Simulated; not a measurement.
# H2Te2 (Te₂H₂): one molecule under many settings

How do the results and run time of H2Te2 (Te₂H₂) respond when the settings are drawn wide?

Program: an electronic-structure code, Gaussian basis. Level of theory: the settings change from run to run. These are calculated values, not measurements.

2 further runs of the same task are left out: 2 set aside as unsound or not needed.

## (1) The geometry

The geometry comes from an earlier relaxation with r2SCAN-D4 in a triple-zeta def2 set; it is a stationary point. Te takes a core potential in def2 sets; no spin-orbit term is included.

4 atoms, charge 0, spin multiplicity 1.

Atoms are counted from 1 here; the program's logs count them from 0.

Bond lengths: Te1–Te2 2.705 Å, Te1–H3 1.665 Å, Te2–H4 1.665 Å. Angles: Te2–Te1–H3 95.8°, Te1–Te2–H4 95.8°.

## (2) PBE0-DH/def2-SVP

Set apart from the defaults: unrestricted orbitals.

in.yaml reads:

```yaml
crystal:
  periodic: [false, false, false]
  atoms:
    - {symbol: Te, position_ang: [-0.030210, 1.086858, -0.995167]}
    - {symbol: Te, position_ang: [-0.185991, -1.459183, -0.094903]}
    - {symbol: H, position_ang: [-0.953342, 1.750992, 0.221186]}
    - {symbol: H, position_ang: [1.169543, -1.378667, 0.868884]}
basis:
  gaussian: {orbitals: def2-SVP}
magnetization: {spin_polarized: true, initial_magnetization: 0}
hamiltonian: {xc: {name: PBE0-DH}}
```

Launch:

```
$ dft run in.yaml --threads 4 --pin off --events-out ev --progress --plain --max-ram 3916MiB
```

The log of the run:

```text
Functional definition: PBE0-DH
  name "PBE0-DH"
  cite "Brémond & Adamo, J. Chem. Phys. 135, 024106 (2011) doi:10.1063/1.3604569"
  cite "Perdew, Burke & Ernzerhof, Phys. Rev. Lett. 77, 3865 (1996) doi:10.1103/PhysRevLett.77.3865"
  parameter a = 1/2
  parameter c = 1/8
  exchange = (1 - a)*pbe_x + a*exact_x
  correlation = (1 - c)*pbe_c + c*(mp2_os + mp2_ss)
769 factors; integrals over basis functions are off by at most 5.7e-4 eV
mean field evaluation 1: about -14612.9901 eV, gradient 3.2e0 eV
mean field evaluation 2: about -14613.0496 eV, gradient 3.3e0 eV
mean field evaluation 4: about -14613.1528 eV, gradient 3.8e-1 eV
mean field evaluation 8: about -14613.1539 eV, gradient 2.4e-3 eV
mean field evaluation 16: about -14613.1539 eV, gradient 6.4e-6 eV
mean field -14613.15389423 eV, -537.0235004616 hartree, gradient 6.4e-6 eV, S^2 0.000000; 0 other end points of the search recorded, 0 dependent functions left out
8 core orbitals not correlated: weight in the atoms' cores, before any rotation towards them, 1.000 or more for the frozen orbitals, at most 0.000 for the correlated occupied ones
reference -14613.15390759 eV, -537.0235009523 hartree; 17, 17 occupied and 37, 37 virtual orbitals, 769 factors
second order -8.35049599 eV of doubles, -0.00000000 eV of singles
Total energy: -14614.19771959 eV, -537.0618603358 hartree
```

It took 4.2 s on 4 threads of Intel Xeon at 2.50GHz, shared host.

⟨S²⟩ 0.000.

## (3) wPBEh/def2-mTZVP

This run has multiplicity 3, atoms shaken by 0.03 Å.

in.yaml reads:

```yaml
crystal:
  periodic: [false, false, false]
  atoms:
    - {symbol: Te, position_ang: [-0.018849, 1.074405, -1.033644]}
    - {symbol: Te, position_ang: [-0.234175, -1.449256, -0.101367]}
    - {symbol: H, position_ang: [-0.973505, 1.696642, 0.239988]}
    - {symbol: H, position_ang: [1.176590, -1.353731, 0.929050]}
basis:
  gaussian: {orbitals: def2-mTZVP}
magnetization: {spin_polarized: true, initial_magnetization: 2}
hamiltonian: {xc: {name: wPBEh}}
scf: {omitted_lower_state_checks: [starts]}
```

The command is unchanged.

The log of the run, shortened:

```text
Functional definition: wPBEh
  name "wPBEh"
  cite "Heyd, Scuseria & Ernzerhof, J. Chem. Phys. 118, 8207 (2003) doi:10.1063/1.1564060"
  cite "Krukau, Vydrov, Izmaylov & Scuseria, J. Chem. Phys. 125, 224106 (2006) doi:10.1063/1.2404663"
  cite "Heyd & Scuseria, J. Chem. Phys. 120, 7274 (2004) doi:10.1063/1.1668634"
  cite "Ernzerhof & Perdew, J. Chem. Phys. 109, 3313 (1998) doi:10.1063/1.476928"
  cite "Perdew, Burke & Ernzerhof, Phys. Rev. Lett. 77, 3865 (1996) doi:10.1103/PhysRevLett.77.3865"
  parent pbe
[...]
906 factors; integrals over basis functions are off by at most 2.5e-4 eV
69 factors; integrals over basis functions are off by at most 4.6e-7 eV
[...]
mean field -14617.18432582 eV, -537.1716160905 hartree, gradient 1.5e-5 eV, S^2 2.008012; 0 other end points of the search recorded, 0 dependent functions left out
reference -14617.18436183 eV, -537.1716174138 hartree; 26, 24 occupied and 52, 54 virtual orbitals, 906 factors
Total energy: -14617.18436183 eV, -537.1716174138 hartree
Checks for a lower state left out: starts
```

It took 6 s on 4 threads of Intel Xeon at 2.50GHz, shared host.

⟨S²⟩ 2.008.

## (4) BHLYP/def2-TZVPP

Options: atoms shaken by 0.15 Å, density fitting with def2-universal-jkfit, the search for lower states set to light.

in.yaml reads:

```yaml
crystal:
  periodic: [false, false, false]
  atoms:
    - {symbol: Te, position_ang: [-0.097564, 0.926961, -0.867595]}
    - {symbol: Te, position_ang: [-0.245738, -1.347336, 0.296857]}
    - {symbol: H, position_ang: [-1.006989, 1.620183, -0.132056]}
    - {symbol: H, position_ang: [1.104061, -1.493768, 0.986155]}
basis:
  gaussian: {orbitals: def2-TZVPP, fitting: {mean_field: def2-universal-jkfit}}
hamiltonian: {xc: {name: BHLYP}}
scf: {lower_state_search: light}
output: {forces: true}
```

Same command.

The log of the run, shortened:

```text
Functional definition: BHLYP
  name "BHLYP"
  cite "Becke, J. Chem. Phys. 98, 1372 (1993) doi:10.1063/1.464304"
  cite "Becke, Phys. Rev. A 38, 3098 (1988) doi:10.1103/PhysRevA.38.3098"
  cite "Lee, Yang & Parr, Phys. Rev. B 37, 785 (1988) doi:10.1103/PhysRevB.37.785"
[...]
472 factors; integrals over basis functions are off by at most 9.8e-1 eV
[...]
mean field -14614.95954606 eV, -537.0898569424 hartree, gradient 6.2e-5 eV, S^2 0.000000; 0 other end points of the search recorded, 0 dependent functions left out
[...]
reference -14614.95969036 eV, -537.0898622454 hartree; 25, 25 occupied and 103, 103 virtual orbitals, 472 factors
Total energy: -14614.95969036 eV, -537.0898622454 hartree
Atom 0 at    -0.097564     0.926961    -0.867595 Å, force     7.049201    -3.257846    -6.599287 eV/Å
Atom 1 at    -0.245738    -1.347336     0.296857 Å, force    -3.147982    -1.854800    -0.496532 eV/Å
Atom 2 at    -1.006989     1.620183    -0.132056 Å, force    -6.645512     4.978032     5.715904 eV/Å
Atom 3 at     1.104061    -1.493768     0.986155 Å, force     2.744294     0.134614     1.379915 eV/Å
Dipole moment:     0.001789     0.071221     0.093660 e Å
```

Run time: 3.7 s. Hardware: 4 threads of Intel Xeon at 2.50GHz, shared host.

Largest force 10.191 eV/Å, dipole 0.57 D.

## (5) PBE/def2-mTZVP

in.yaml reads:

```yaml
crystal:
  periodic: [false, false, false]
  atoms:
    - {symbol: Te, position_ang: [-0.030210, 1.086858, -0.995167]}
    - {symbol: Te, position_ang: [-0.185991, -1.459183, -0.094903]}
    - {symbol: H, position_ang: [-0.953342, 1.750992, 0.221186]}
    - {symbol: H, position_ang: [1.169543, -1.378667, 0.868884]}
basis:
  gaussian: {orbitals: def2-mTZVP}
hamiltonian: {xc: {name: PBE}}
scf: {omitted_lower_state_checks: [starts]}
output: {forces: true}
```

Launched as before.

The log of the run, shortened:

```text
Functional definition: PBE
  name "PBE"
  cite "Perdew, Burke & Ernzerhof, Phys. Rev. Lett. 77, 3865 (1996) doi:10.1103/PhysRevLett.77.3865"
  parent pbe
[...]
808 factors; their error is unknown
[...]
mean field -14618.92186090 eV, -537.2354693268 hartree, gradient 5.7e-5 eV, S^2 0.000000; 0 other end points of the search recorded, 0 dependent functions left out
[...]
reference -14618.92189495 eV, -537.2354705781 hartree; 25, 25 occupied and 53, 53 virtual orbitals, 808 factors
Total energy: -14618.92189495 eV, -537.2354705781 hartree
Atom 0 at    -0.030210     1.086858    -0.995167 Å, force     0.255695     0.224354    -0.448308 eV/Å
Atom 1 at    -0.185991    -1.459183    -0.094903 Å, force    -0.365394    -0.413678    -0.106656 eV/Å
Atom 2 at    -0.953342     1.750992     0.221186 Å, force    -0.236967     0.175878     0.307797 eV/Å
Atom 3 at     1.169543    -1.378667     0.868884 Å, force     0.346666     0.013446     0.247166 eV/Å
Dipole moment:     0.008671     0.014902     0.043729 e Å
Checks for a lower state left out: starts
```

It took 2.3 s on 4 threads of Intel Xeon at 2.50GHz, shared host.

Largest force 0.563 eV/Å, dipole 0.23 D.

## (6) The runs in one table

```tsv
level	charge	multiplicity	geometry	functions	energy (eV)	time
PBE0-DH/def2-SVP	0	1	relaxed	62	-14614.198	4.2 s
wPBEh/def2-mTZVP	0	3	shaken	78	-14617.184	6 s
BHLYP/def2-TZVPP	0	1	shaken	128	-14614.960	3.7 s
PBE/def2-mTZVP	0	1	relaxed	78	-14618.922	2.3 s
```

## (7) What came out

| quantity | value |
| --- | --- |
| runs | 4 |
| quickest | PBE/def2-mTZVP, 2.3 s |
| slowest | wPBEh/def2-mTZVP, 6 s |
| spread of total energies, same state and geometry | 4.7 eV |

wPBEh/def2-mTZVP took 3 times as long as PBE/def2-mTZVP. The jobs differ in tasks and options as well as level. Total energies at one charge and spin differ by 5 eV between levels, so only differences within one level mean anything. At the r2SCAN-D4/def2-TZVP geometry and in the same state, runs without warnings or point charges leave forces up to 0.56 eV/Å (PBE/def2-mTZVP), against 10.2 eV/Å where the atoms were moved.
